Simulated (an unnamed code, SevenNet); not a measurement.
For rutile GeO2, the machine-learned potential SevenNet-l3i5 (trained on PBE and PBE+U data) gives:

```
Property                          Value
------------------------------  -------
equilibrium lattice constant a  4.480 Å
c axis length                   2.908 Å
```

Task: What does HSE06 (PAW; the unnamed code) give for the same quantities?

Result: 
- lattice constant a: 4.408 Å (shrinks by 1.6 %)
- lattice parameter c: 2.862 Å (falls by 1.6 %)

For comparison: lattice constant a 4.397 Å (measured, temperature not stated, no zero-point or thermal correction; as tabulated in Saito and Ono (2011), arXiv:1008.4998); lattice parameter c 2.862 Å (measured, room temperature, not corrected to a static lattice; as tabulated in Hiroi (2015), arXiv:1503.02262).

Changes are worked out from the printed values.

Unless a cell is named, each level is at its own relaxed cell (SevenNet-l3i5 9.73, HSE06 9.27 Å³/atom).

The unnamed code's density-functional and Hartree–Fock values are scalar-relativistic unless marked +SOC, with PAW data made under PBE.
